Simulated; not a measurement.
A short materials screen. A high bulk conductivity rests on phonons with long mean free paths, and thin layers cut exactly those.

GaAs serves as the reference. Boundaries 200 nm apart add a scattering rate |v|/L to each mode. Flux 2 GW/m² across the layer.

Methods, by column: bulk κ: r²SCAN, phonon Boltzmann equation with three-phonon and isotope scattering, 300 K, full solution, mean over directions; bulk κ by relaxation time, film κ, the median mean free path: r²SCAN, phonon Boltzmann equation with three-phonon and isotope scattering, 300 K, relaxation-time approximation.

Runs started from generated or typed cells of the structure named: BAs; Si; InP; GaAs; Ge. Of the phases: the Γ and L minima of Ge lie closer than these levels can tell, and the real crystal has its minimum at L. Spin–orbit coupling is left out unless named.

| crystal | bulk κ (W/(m·K)) | bulk κ, relaxation time (W/(m·K)) | κ at 200 nm (W/(m·K)) | median mean free path (nm) | measured κ near 300 K (W/(m·K)) |
|---|---|---|---|---|---|
| NaI (rock salt) | 2.2 | 2.1 | 1.6 | 26 | 1.80 |
| BAs (zinc blende) | 3100 | 1800 | 210 | 1900 | – |
| Si (diamond type) | 150 | 150 | 65 | 220 | – |
| InP (zinc blende) | 98 | 95 | 27 | 660 | – |
| KCl (rock salt) | 11 | 7.7 | 6.9 | 16 | 7.10 |
| GaAs (zinc blende), reference | 48 | 45 | 24 | 150 | – |
| AgCl (rock salt) | 0.79 | 0.59 | 0.58 | 1.2 | 1 |
| Ge (diamond type) | 57 | 54 | 27 | 160 | 58 |
| CaO (rock salt) | 29 | 27 | 20 | 29 | – |

Working rules: share kept = film value/bulk value, both by relaxation time; drop = flux × thickness/κ, with κ held at its 300 K value, so that drops of hundreds of K are only formal; relative value = κ_film/κ_film,ref.

### Question
From the table, find share kept, temperature drop and relative film κ for Ge.

### Answer

share kept: 100 × 27/54 = 50 %; temperature drop: 2 GW/m² × 200 nm/27 = 15 K; relative film κ: 27/24 = 1.13.

### Question
Which order results for relative film κ (highest first)?

### Answer
The same steps for every row:

| crystal | share kept (%) | temperature drop (K) | film κ (relative) |
|---|---|---|---|
| NaI (rock salt) | 76 | 250 | 0.067 |
| BAs (zinc blende) | 12 | 1.9 | 8.8 |
| Si (diamond type) | 43 | 6.2 | 2.7 |
| InP (zinc blende) | 28 | 15 | 1.13 |
| KCl (rock salt) | 90 | 58 | 0.29 |
| GaAs (zinc blende), reference | 53 | 17 | 1.00 |
| AgCl (rock salt) | 98 | 690 | 0.024 |
| Ge (diamond type) | 50 | 15 | 1.13 |
| CaO (rock salt) | 74 | 20 | 0.83 |

By relative film κ (highest first): BAs (8.8 ± 1.6), Si (2.7 ± 0.49), InP (1.13 ± 0.20) ≈ Ge (1.13 ± 0.20) ≈ GaAs (1.00 ± 0.18) ≈ CaO (0.83 ± 0.15), KCl (0.29 ± 0.052), NaI (0.067 ± 0.012), AgCl (0.024 ± 0.0043). The ± follows from allowances picked for this note (film κ 15 %, 10 % for the model), carried to first order and added in quadrature, each row's own inputs moving alone; ≈ joins neighbours closer than their two ± added in quadrature. 2 of the 8 others clearly beat the reference on this figure.

### Question
How does share kept vary with the median mean free path across these crystals?

### Answer
Share kept falls with the median mean free path in these rows (rank correlation −1.00 over 9 rows). The usual reason: the longer the paths that carry the heat, the more a boundary removes.

Bulk κ, computed minus measured: NaI +22 %, KCl +55 %, AgCl −21 %, Ge −2 %.

Four-phonon, defect and interface scattering are left out (four-phonon scattering strongly lowers the bulk κ of BAs, so its value here is far too high), and supercells and meshes follow a common rule, not a convergence test for each crystal. The rows are a sample and no shortlist: familiar crystals first, some related and some not, whatever their agreement with measurement; tables with many equal figures were not kept. As a rule kept out of such tables: 4f compounds, open-shell compounds run without a Hubbard term, cells found unstable in the tests at hand, cells close to a higher symmetry, and runs set to a pressure or over 12 % in volume from the crystal's fullest run. A dash marks a value that is not given here.

A measured value of the kinds listed is shown where the reference table holds a checked lead value of that kind for the structure, not marked there as doubtful, approximate or recalled, whatever its agreement with ours; values from the Materials Project, the COD, web pages and sources after 2024 are not used, and direct gaps only where our runs find the gap direct. Measured values: NaI κ (lattice; room temperature; 300 K), KCl κ (lattice; room temperature; 300 K), AgCl κ (lattice; room temperature; 300 K), as given in Toher et al. 2017, arXiv:1611.05714. Ge κ (lattice; room temperature; 300 K), as given in arXiv:1611.05481. Differences from them hold thermal and zero-point effects unless the basis says static lattice.
